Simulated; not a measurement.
# LiS (quartet): correlated methods under varied settings

What do other methods and options give for LiS (quartet) at this geometry, and how long do they take?

Computed with an electronic-structure code, Gaussian basis. Level: the settings change from run to run.

35 further runs of the same task are left out: 13 for a known fault of the program, 9 that didn't finish, 13 set aside as unsound or not needed.

## Step 1: What is computed

The geometry is a PBE0/def2-TZVPD stationary point (not a proven minimum) of the parent state, kept for this charge and spin.

2 atoms, charge 0, spin multiplicity 4.

Atoms are counted from 1 here; the program's logs count them from 0.

Bond lengths: S1–Li2 2.269 Å.

## Step 2: BCCD(T) on UHF/6-31G*

in.yaml reads:

```yaml
crystal:
  periodic: [false, false, false]
  atoms:
    - {symbol: S, position_ang: [0.000000, 0.000000, 0.000000]}
    - {symbol: Li, position_ang: [0.000000, 0.000000, 2.269100]}
basis:
  gaussian: {orbitals: "6-31G*"}
magnetization: {spin_polarized: true, initial_magnetization: 3}
correlation: {method: bccd_t, electrons: valence}
scf: {lower_state_search: full}
output: {forces: true}
```

The run is started by

```sh
dft run in.yaml --threads 1 --pin off --events-out ev --progress --plain --max-ram 2393MiB
```

Standard output:

```text
Functional definition: HF
  name "HF"
  cite "Fock, Z. Phys. 61, 126 (1930) doi:10.1007/BF01340294"
  parent pbe
  exchange = exact_x
  correlation = 0
307 factors; integrals over basis functions are off by at most 5.9e-4 eV
mean field evaluation 1: about -11017.1974 eV, gradient 6.0e0 eV
mean field evaluation 2: about -11017.2500 eV, gradient 6.0e0 eV
mean field evaluation 4: about -11017.7834 eV, gradient 9.2e-1 eV
mean field evaluation 8: about -11017.8061 eV, gradient 1.2e-2 eV
mean field evaluation 16: about -11017.6507 eV, gradient 2.3e0 eV
mean field evaluation 32: about -11017.2351 eV, gradient 3.1e-6 eV
mean field evaluation 64: about -11017.2324 eV, gradient 4.3e-1 eV
mean field evaluation 96: about -11017.7916 eV, gradient 8.2e-1 eV
mean field evaluation 128: about -11017.2202 eV, gradient 6.6e-1 eV
mean field evaluation 160: about -11014.4892 eV, gradient 8.4e0 eV
mean field evaluation 192: about -11015.6806 eV, gradient 4.1e-2 eV
mean field evaluation 224: about -11015.5153 eV, gradient 6.6e-4 eV
mean field evaluation 256: about -11014.5203 eV, gradient 5.6e-4 eV
mean field evaluation 288: about -11017.2350 eV, gradient 6.3e-2 eV
mean field evaluation 320: about -11016.2677 eV, gradient 4.6e-3 eV
mean field evaluation 352: about -11015.6813 eV, gradient 2.7e-4 eV
mean field evaluation 384: about -11015.5260 eV, gradient 9.7e-1 eV
mean field evaluation 416: about -11014.5203 eV, gradient 1.5e-3 eV
mean field evaluation 448: about -11015.5829 eV, gradient 2.0e0 eV
mean field evaluation 480: about -11016.3451 eV, gradient 3.4e-1 eV
mean field evaluation 512: about -11015.6813 eV, gradient 3.1e-3 eV
mean field evaluation 544: about -11015.4075 eV, gradient 3.3e0 eV
mean field evaluation 576: about -11014.5197 eV, gradient 6.8e-2 eV
mean field -11017.80609904 eV, -404.8969060025 hartree, gradient 6.1e-6 eV, S^2 3.758085; 20 other end points of the search recorded, 0 dependent functions left out
determinant -11017.80609904 eV, -404.8969060025 hartree, with singles and doubles -11020.60714905 eV, -404.9998426917 hartree
determinant -11017.23514053 eV, -404.8759236643 hartree, with singles and doubles -11020.03785495 eV, -404.9789215193 hartree
determinant -11016.26768240 eV, -404.8403702337 hartree, with singles and doubles -11019.08518304 eV, -404.9439114725 hartree
determinant -11015.68131243 eV, -404.8188215347 hartree, with singles and doubles -11018.48488099 eV, -404.9218507791 hartree
determinant -11015.51528931 eV, -404.8127202976 hartree, with singles and doubles -11018.32423717 eV, -404.9159472276 hartree
determinant -11015.33056253 eV, -404.8059317137 hartree, with singles and doubles -11018.23390100 eV, -404.9126274346 hartree
determinant -11014.52028156 eV, -404.7761544373 hartree, with singles and doubles -11017.43869229 eV, -404.8834040534 hartree
5 core orbitals not correlated: weight in the atoms' cores, before any rotation towards them, 1.000 or more for the frozen orbitals, at most 0.000 for the correlated occupied ones
reference -11017.80609904 eV, -404.8969060025 hartree; 6, 3 occupied and 23, 26 virtual orbitals, 307 factors
second order -2.28892329 eV of doubles, -0.00000000 eV of singles
cycle   1  -2.80158974 eV  change   -5.5e-2 eV  update   9.9e-3
cycle   2  -2.80427527 eV  change   -2.7e-3 eV  update   3.2e-3
cycle   3  -2.80524411 eV  change   -9.7e-4 eV  update   1.4e-3
cycle   4  -2.80549468 eV  change   -2.5e-4 eV  update   6.1e-4
cycle   5  -2.80552767 eV  change   -3.3e-5 eV  update   2.6e-4
cycle   6  -2.80556609 eV  change   -3.8e-5 eV  update   1.2e-4
cycle   7  -2.80559142 eV  change   -2.5e-5 eV  update   5.7e-5
cycle   8  -2.80560273 eV  change   -1.1e-5 eV  update   2.7e-5
cycle   9  -2.80560634 eV  change   -3.6e-6 eV  update   9.9e-6
cycle  10  -2.80560677 eV  change   -4.2e-7 eV  update   3.1e-6
cycle  11  -2.80560668 eV  change    8.5e-8 eV  update   1.1e-6
cycle  12  -2.80560674 eV  change   -5.8e-8 eV  update   3.5e-7
cycle  13  -2.80560676 eV  change   -2.5e-8 eV  update   1.2e-7
perturbative correction -0.05068210 eV, -0.0018625328 hartree
the calculation of the forces begins
mean field evaluation 608: about -11017.8061 eV, gradient 6.1e-6 eV
Total energy: -11020.66238790 eV, -405.0018726822 hartree
Atom 0 at     0.000000     0.000000     0.000000 Å, force    -0.000000    -0.000000    -1.098594 eV/Å
Atom 1 at     0.000000     0.000000     2.269100 Å, force     0.000000     0.000000     1.098594 eV/Å
Dipole moment:    -0.000000    -0.000000    -0.847665 e Å
```

It took 19 s on 1 thread of Intel Xeon at 2.50GHz, shared host.

From the report: ⟨S²⟩ of the determinant 3.758 (pure quartet: 3.75); correlation -2.8563 eV; largest double amplitude 0.04.

## Step 3: MP2 on ROHF/aug-cc-pVDZ

in.yaml reads:

```yaml
crystal:
  periodic: [false, false, false]
  atoms:
    - {symbol: S, position_ang: [0.000000, 0.000000, 0.000000]}
    - {symbol: Li, position_ang: [0.000000, 0.000000, 2.269100]}
basis:
  gaussian: {orbitals: aug-cc-pVDZ}
magnetization: {spin_polarized: false, initial_magnetization: 3}
hamiltonian: {pseudopotentials: {relativity: scalar}}
correlation: {method: mp2, electrons: outside_noble_gas}
```

Launched as before.

Standard output:

```text
Functional definition: HF
  name "HF"
  cite "Fock, Z. Phys. 61, 126 (1930) doi:10.1007/BF01340294"
  parent pbe
  exchange = exact_x
  correlation = 0
479 factors; integrals over basis functions are off by at most 6.2e-4 eV
mean field evaluation 1: about -11044.0108 eV, gradient 6.6e0 eV
mean field evaluation 2: about -11044.0224 eV, gradient 6.6e0 eV
mean field evaluation 4: about -11044.5067 eV, gradient 5.2e-1 eV
mean field evaluation 8: about -11044.5134 eV, gradient 5.0e-3 eV
mean field evaluation 16: about -11043.9283 eV, gradient 3.1e-4 eV
mean field evaluation 32: about -11044.4649 eV, gradient 9.8e-1 eV
mean field -11044.51336540 eV, -405.8783799384 hartree, gradient 3.2e-6 eV, S^2 3.750000; 9 other end points of the search recorded, 0 dependent functions left out
mean field evaluation 64: about -11044.6390 eV, gradient 2.9e-1 eV
mean field evaluation 96: about -11044.0464 eV, gradient 1.4e-3 eV
6 core orbitals not correlated: weight in the atoms' cores, before any rotation towards them, 1.000 or more for the frozen orbitals, at most 0.000 for the correlated occupied ones
reference -11044.51336540 eV, -405.8783799384 hartree; 5, 2 occupied and 39, 42 virtual orbitals, 479 factors
second order -2.58477015 eV of doubles, -0.08469334 eV of singles
Total energy: -11047.18282889 eV, -405.9764809123 hartree
Relativity: scalar
```

Run time: 9 s. Hardware: 1 thread of Intel Xeon at 2.50GHz, shared host.

## Step 4: MRCISD+Q(relaxed)(3,4)/6-31G

in.yaml reads:

```yaml
crystal:
  periodic: [false, false, false]
  atoms:
    - {symbol: S, position_ang: [0.000000, 0.000000, 0.000000]}
    - {symbol: Li, position_ang: [0.000000, 0.000000, 2.269100]}
basis:
  gaussian: {orbitals: 6-31G, fitting: {mean_field: def2-universal-jkfit}}
magnetization: {spin_polarized: false, initial_magnetization: 3}
hamiltonian: {pseudopotentials: {relativity: none}}
correlation: {method: fic_mrcisd_q_relaxed, electrons: valence, active_space: {window: {electrons: 3, orbitals: 4}, states: [{multiplicity: 4, weights: [0.5, 0.5]}]}}
scf: {lower_state_search: full}
```

The command is unchanged.

Standard output:

```text
Functional definition: HF
  name "HF"
  cite "Fock, Z. Phys. 61, 126 (1930) doi:10.1007/BF01340294"
  parent pbe
  exchange = exact_x
  correlation = 0
179 factors; integrals over basis functions are off by at most 4.7e-2 eV
mean field evaluation 1: about -11017.1214 eV, gradient 6.6e0 eV
mean field evaluation 2: about -11017.5094 eV, gradient 2.2e0 eV
mean field evaluation 4: about -11017.5403 eV, gradient 1.0e-1 eV
mean field evaluation 8: about -11017.0223 eV, gradient 6.3e-2 eV
mean field evaluation 16: about -11017.2745 eV, gradient 1.4e0 eV
mean field evaluation 32: about -11017.0224 eV, gradient 2.1e-6 eV
mean field evaluation 64: about -11017.3910 eV, gradient 5.9e0 eV
mean field -11017.54059810 eV, -404.8871490231 hartree, gradient 5.4e-7 eV, S^2 3.750000; 14 other end points of the search recorded, 0 dependent functions left out
reference -11017.54059810 eV, -404.8871490231 hartree; 11, 8 occupied and 11, 14 virtual orbitals, 179 factors
state -11017.53888822 eV, -404.8870861859 hartree
state -11015.96698907 eV, -404.8293199576 hartree
contracted CI cycle   1: correlation 0.00000000 eV, 0.0000000000 hartree, residual 5.72e0 eV
contracted CI cycle   2: correlation -0.70609277 eV, -0.0259484306 hartree, residual 8.55e-1 eV
contracted CI cycle   3: correlation -0.73172995 eV, -0.0268905798 hartree, residual 2.61e-1 eV
contracted CI cycle   4: correlation -0.73498693 eV, -0.0270102716 hartree, residual 1.33e-1 eV
contracted CI cycle   5: correlation -0.73613377 eV, -0.0270524171 hartree, residual 7.30e-2 eV
contracted CI cycle   6: correlation -0.73641775 eV, -0.0270628533 hartree, residual 3.49e-2 eV
contracted CI cycle   7: correlation -0.73647184 eV, -0.0270648409 hartree, residual 1.70e-2 eV
contracted CI cycle   8: correlation -0.73648141 eV, -0.0270651928 hartree, residual 5.59e-3 eV
contracted CI cycle   9: correlation -0.73648228 eV, -0.0270652245 hartree, residual 1.82e-3 eV
contracted CI cycle  10: correlation -0.73648239 eV, -0.0270652286 hartree, residual 6.09e-4 eV
state -11017.53888822 eV, -404.8870861859 hartree; corrected -11018.29225193 eV, -404.9147717919 hartree
contracted CI cycle   1: correlation 0.00000000 eV, 0.0000000000 hartree, residual 5.67e0 eV
contracted CI cycle   2: correlation -0.70354310 eV, -0.0258547319 hartree, residual 8.65e-1 eV
contracted CI cycle   3: correlation -0.73204620 eV, -0.0269022017 hartree, residual 3.18e-1 eV
contracted CI cycle   4: correlation -0.74279033 eV, -0.0272970411 hartree, residual 4.74e-1 eV
contracted CI cycle   5: correlation -0.80262508 eV, -0.0294959278 hartree, residual 1.40e0 eV
contracted CI cycle   6: correlation -0.66688020 eV, -0.0245073954 hartree, residual 6.80e-1 eV
contracted CI cycle   7: correlation -0.68259611 eV, -0.0250849442 hartree, residual 2.82e-1 eV
contracted CI cycle   8: correlation -0.68677782 eV, -0.0252386192 hartree, residual 1.90e-1 eV
contracted CI cycle   9: correlation -0.68852299 eV, -0.0253027532 hartree, residual 1.02e-1 eV
contracted CI cycle  10: correlation -0.68899235 eV, -0.0253200019 hartree, residual 7.07e-2 eV
contracted CI cycle  11: correlation -0.68959821 eV, -0.0253422668 hartree, residual 1.40e-1 eV
contracted CI cycle  12: correlation -0.68720916 eV, -0.0252544707 hartree, residual 2.44e-1 eV
contracted CI cycle  13: correlation -0.68831162 eV, -0.0252949855 hartree, residual 4.23e-2 eV
contracted CI cycle  14: correlation -0.68837950 eV, -0.0252974799 hartree, residual 1.56e-2 eV
contracted CI cycle  15: correlation -0.68838964 eV, -0.0252978527 hartree, residual 8.69e-3 eV
contracted CI cycle  16: correlation -0.68839566 eV, -0.0252980739 hartree, residual 8.68e-3 eV
contracted CI cycle  17: correlation -0.68840207 eV, -0.0252983094 hartree, residual 1.25e-2 eV
contracted CI cycle  18: correlation -0.68835174 eV, -0.0252964600 hartree, residual 6.07e-2 eV
contracted CI cycle  19: correlation -0.68838740 eV, -0.0252977703 hartree, residual 6.36e-3 eV
contracted CI cycle  20: correlation -0.68838849 eV, -0.0252978103 hartree, residual 1.94e-3 eV
contracted CI cycle  21: correlation -0.68838865 eV, -0.0252978162 hartree, residual 9.75e-4 eV
contracted CI cycle  22: correlation -0.68838870 eV, -0.0252978181 hartree, residual 7.62e-4 eV
contracted CI cycle  23: correlation -0.68838876 eV, -0.0252978203 hartree, residual 1.28e-3 eV
contracted CI cycle  24: correlation -0.68838836 eV, -0.0252978058 hartree, residual 4.07e-3 eV
contracted CI cycle  25: correlation -0.68838861 eV, -0.0252978148 hartree, residual 7.10e-4 eV
contracted CI cycle  26: correlation -0.68838863 eV, -0.0252978155 hartree, residual 3.20e-4 eV
contracted CI cycle  27: correlation -0.68838863 eV, -0.0252978157 hartree, residual 1.64e-4 eV
contracted CI cycle  28: correlation -0.68838863 eV, -0.0252978157 hartree, residual 8.27e-5 eV
state -11015.96698907 eV, -404.8293199576 hartree; corrected -11016.74393920 eV, -404.8578723484 hartree
Total energy: -11017.51809557 eV, -404.8863220701 hartree
```

Run time: 7.5 s. Hardware: 1 thread of Intel Xeon at 2.50GHz, shared host.

From the report: 2 determinants; active occupations (of the averaged states) 1.00, 1.00, 0.50, 0.50.

## Step 5: CCSD(T) on ROHF/cc-pVDZ

in.yaml reads:

```yaml
crystal:
  periodic: [false, false, false]
  atoms:
    - {symbol: S, position_ang: [0.000000, 0.000000, 0.000000]}
    - {symbol: Li, position_ang: [0.000000, 0.000000, 2.269100]}
basis:
  gaussian: {orbitals: cc-pVDZ}
magnetization: {spin_polarized: false, initial_magnetization: 3}
correlation: {method: ccsd_t, electrons: valence, diis_vectors: 12}
scf: {lower_state_search: off}
output: {forces: true}
```

Launched as before.

Standard output:

```text
Functional definition: HF
  name "HF"
  cite "Fock, Z. Phys. 61, 126 (1930) doi:10.1007/BF01340294"
  parent pbe
  exchange = exact_x
  correlation = 0
these checks for a lower state are left out or cut short: starts, cluster_reference, orbital_swaps, neighbouring_geometries, increment
322 factors; integrals over basis functions are off by at most 3.1e-4 eV
mean field evaluation 1: about -11017.8848 eV, gradient 6.7e0 eV
mean field evaluation 2: about -11017.8992 eV, gradient 6.7e0 eV
mean field evaluation 4: about -11018.2921 eV, gradient 4.2e-1 eV
mean field evaluation 8: about -11018.2973 eV, gradient 3.0e-3 eV
mean field -11018.29725851 eV, -404.9149557803 hartree, gradient 1.5e-6 eV, S^2 3.750000; 0 other end points of the search recorded, 0 dependent functions left out
5 core orbitals not correlated: weight in the atoms' cores, before any rotation towards them, 1.000 or more for the frozen orbitals, at most 0.000 for the correlated occupied ones
reference -11018.29725851 eV, -404.9149557803 hartree; 6, 3 occupied and 21, 24 virtual orbitals, 322 factors
second order -2.46243582 eV of doubles, -0.08080270 eV of singles
cycle   1  -2.94114006 eV  change   -4.0e-1 eV  update   4.2e-2
cycle   2  -3.04864528 eV  change   -1.1e-1 eV  update   1.7e-2
cycle   3  -3.05812386 eV  change   -9.5e-3 eV  update   7.9e-3
cycle   4  -3.05738652 eV  change    7.4e-4 eV  update   3.6e-3
cycle   5  -3.05707424 eV  change    3.1e-4 eV  update   1.2e-3
cycle   6  -3.05724430 eV  change   -1.7e-4 eV  update   6.6e-4
cycle   7  -3.05746347 eV  change   -2.2e-4 eV  update   3.1e-4
cycle   8  -3.05746226 eV  change    1.2e-6 eV  update   9.3e-5
cycle   9  -3.05746695 eV  change   -4.7e-6 eV  update   2.9e-5
cycle  10  -3.05747508 eV  change   -8.1e-6 eV  update   8.9e-6
cycle  11  -3.05747366 eV  change    1.4e-6 eV  update   2.7e-6
cycle  12  -3.05747296 eV  change    7.0e-7 eV  update   9.5e-7
cycle  13  -3.05747324 eV  change   -2.8e-7 eV  update   3.4e-7
cycle  14  -3.05747319 eV  change    5.0e-8 eV  update   1.4e-7
perturbative correction -0.04836177 eV, -0.0017772622 hartree
the calculation of the forces begins
Total energy: -11021.40309347 eV, -405.0290931098 hartree
Atom 0 at     0.000000     0.000000     0.000000 Å, force     0.000000    -0.000000    -1.278237 eV/Å
Atom 1 at     0.000000     0.000000     2.269100 Å, force    -0.000000    -0.000000     1.278236 eV/Å
Dipole moment:    -0.000000    -0.000000    -0.865273 e Å
Checks for a lower state left out: starts, cluster_reference, orbital_swaps, neighbouring_geometries, increment
```

Wall time 5.5 s (1 thread of Intel Xeon at 2.50GHz, shared host).

From the report: correlation -3.1058 eV; T1 0.016; largest double amplitude 0.05.

## Step 6: CCSD(T) on UHF/aug-cc-pVDZ

in.yaml reads:

```yaml
crystal:
  periodic: [false, false, false]
  atoms:
    - {symbol: S, position_ang: [0.000000, 0.000000, 0.000000]}
    - {symbol: Li, position_ang: [0.000000, 0.000000, 2.269100]}
basis:
  gaussian: {orbitals: aug-cc-pVDZ}
magnetization: {spin_polarized: true, initial_magnetization: 3}
correlation: {method: ccsd_t, electrons: outside_noble_gas}
scf: {lower_state_search: off}
```

Launched as before.

Standard output:

```text
Functional definition: HF
  name "HF"
  cite "Fock, Z. Phys. 61, 126 (1930) doi:10.1007/BF01340294"
  parent pbe
  exchange = exact_x
  correlation = 0
these checks for a lower state are left out or cut short: stability, starts, cluster_reference, orbital_swaps, neighbouring_geometries, increment
478 factors; integrals over basis functions are off by at most 6.2e-4 eV
mean field evaluation 1: about -11017.8848 eV, gradient 5.8e0 eV
mean field evaluation 2: about -11017.8958 eV, gradient 5.8e0 eV
mean field evaluation 4: about -11018.4525 eV, gradient 9.4e-1 eV
mean field evaluation 8: about -11018.4769 eV, gradient 1.2e-2 eV
mean field -11018.47689725 eV, -404.9215573821 hartree, gradient 2.1e-6 eV, S^2 3.760108; 0 other end points of the search recorded, 0 dependent functions left out
6 core orbitals not correlated: weight in the atoms' cores, before any rotation towards them, 1.000 or more for the frozen orbitals, at most 0.000 for the correlated occupied ones
reference -11018.47689725 eV, -404.9215573821 hartree; 5, 2 occupied and 39, 42 virtual orbitals, 478 factors
second order -2.51150070 eV of doubles, -0.00000000 eV of singles
cycle   1  -2.93147813 eV  change   -4.2e-1 eV  update   4.8e-2
cycle   2  -3.06687701 eV  change   -1.4e-1 eV  update   2.1e-2
cycle   3  -3.07780616 eV  change   -1.1e-2 eV  update   9.0e-3
cycle   4  -3.07709797 eV  change    7.1e-4 eV  update   4.1e-3
cycle   5  -3.07670924 eV  change    3.9e-4 eV  update   1.3e-3
cycle   6  -3.07673321 eV  change   -2.4e-5 eV  update   6.0e-4
cycle   7  -3.07692819 eV  change   -1.9e-4 eV  update   3.2e-4
cycle   8  -3.07694198 eV  change   -1.4e-5 eV  update   1.3e-4
cycle   9  -3.07693699 eV  change    5.0e-6 eV  update   3.8e-5
cycle  10  -3.07694883 eV  change   -1.2e-5 eV  update   1.2e-5
cycle  11  -3.07695110 eV  change   -2.3e-6 eV  update   4.2e-6
perturbative correction -0.06387919 eV, -0.0023475168 hartree
Total energy: -11021.61772754 eV, -405.0369807663 hartree
Checks for a lower state left out: stability, starts, cluster_reference, orbital_swaps, neighbouring_geometries, increment
```

Wall time 3.8 s (1 thread of Intel Xeon at 2.50GHz, shared host).

From the report: ⟨S²⟩ of the determinant 3.760 (pure quartet: 3.75); correlation -3.1408 eV; T1 0.018; largest double amplitude 0.04.

## Step 7: CCSD/aug-cc-pVDZ

in.yaml reads:

```yaml
crystal:
  periodic: [false, false, false]
  atoms:
    - {symbol: S, position_ang: [0.000000, 0.000000, 0.000000]}
    - {symbol: Li, position_ang: [0.000000, 0.000000, 2.269100]}
basis:
  gaussian: {orbitals: aug-cc-pVDZ}
magnetization: {spin_polarized: false, initial_magnetization: 3}
hamiltonian: {xc: {name: PBE}}
correlation: {method: ccsd, electrons: outside_noble_gas}
scf: {omitted_lower_state_checks: [cluster_reference]}
output: {forces: true}
```

Same command.

Standard output:

```text
Functional definition: PBE
  name "PBE"
  cite "Perdew, Burke & Ernzerhof, Phys. Rev. Lett. 77, 3865 (1996) doi:10.1103/PhysRevLett.77.3865"
  parent pbe
  parameter kappa = 0.804
  parameter beta = 0.06672455060314922
  exchange = pbe_x(kappa = kappa, mu = beta*pi^2/3)
  correlation = pbe_c(beta = beta)
these checks for a lower state are left out or cut short: cluster_reference
478 factors; integrals over basis functions are off by at most 6.2e-4 eV
mean field evaluation 1: about -11031.0673 eV, gradient 4.5e0 eV
mean field evaluation 2: about -11031.0665 eV, gradient 4.5e0 eV
mean field evaluation 4: about -11031.1806 eV, gradient 1.8e0 eV
mean field evaluation 8: about -11031.2000 eV, gradient 1.1e-1 eV
mean field evaluation 16: about -11031.2000 eV, gradient 1.2e-5 eV
mean field evaluation 32: about -11030.5151 eV, gradient 4.4e0 eV
mean field evaluation 64: about -11029.2606 eV, gradient 4.7e0 eV
mean field evaluation 96: about -11029.2064 eV, gradient 5.3e0 eV
mean field -11031.20002207 eV, -405.3891235953 hartree, gradient 5.1e-7 eV, S^2 3.750000; 8 other end points of the search recorded, 0 dependent functions left out
6 core orbitals not correlated: weight in the atoms' cores, before any rotation towards them, 1.000 or more for the frozen orbitals, at most 0.000 for the correlated occupied ones
reference -11018.16913395 eV, -404.9102472894 hartree; 5, 2 occupied and 39, 42 virtual orbitals, 478 factors
second order -2.64925354 eV of doubles, -0.14216283 eV of singles
cycle   1  -3.18399081 eV  change   -3.9e-1 eV  update   4.1e-2
cycle   2  -3.28292306 eV  change   -9.9e-2 eV  update   1.4e-2
cycle   3  -3.29100564 eV  change   -8.1e-3 eV  update   5.3e-3
cycle   4  -3.29165285 eV  change   -6.5e-4 eV  update   2.7e-3
cycle   5  -3.29153167 eV  change    1.2e-4 eV  update   1.5e-3
cycle   6  -3.29172326 eV  change   -1.9e-4 eV  update   5.3e-4
cycle   7  -3.29182248 eV  change   -9.9e-5 eV  update   1.9e-4
cycle   8  -3.29180648 eV  change    1.6e-5 eV  update   7.8e-5
cycle   9  -3.29180320 eV  change    3.3e-6 eV  update   2.7e-5
cycle  10  -3.29180869 eV  change   -5.5e-6 eV  update   8.7e-6
cycle  11  -3.29180927 eV  change   -5.9e-7 eV  update   3.7e-6
cycle  12  -3.29180918 eV  change    9.0e-8 eV  update   1.5e-6
cycle  13  -3.29180867 eV  change    5.1e-7 eV  update   5.1e-7
cycle  14  -3.29180852 eV  change    1.5e-7 eV  update   1.8e-7
the calculation of the forces begins
Total energy: -11021.46094247 eV, -405.0312190214 hartree
Atom 0 at     0.000000     0.000000     0.000000 Å, force    -0.000000     0.000000    -1.215513 eV/Å
Atom 1 at     0.000000     0.000000     2.269100 Å, force     0.000000    -0.000000     1.215513 eV/Å
Dipole moment:    -0.000000    -0.000000    -0.853864 e Å
Checks for a lower state left out: cluster_reference
```

It took 33 s on 1 thread of Intel Xeon at 2.50GHz, shared host.

From the report: correlation -3.2918 eV; T1 0.022; largest double amplitude 0.04. The orbitals are Kohn-Sham ones, so correlation energy and T1 don't compare with those on Hartree-Fock orbitals.

(Continued in part 2 of 2.)
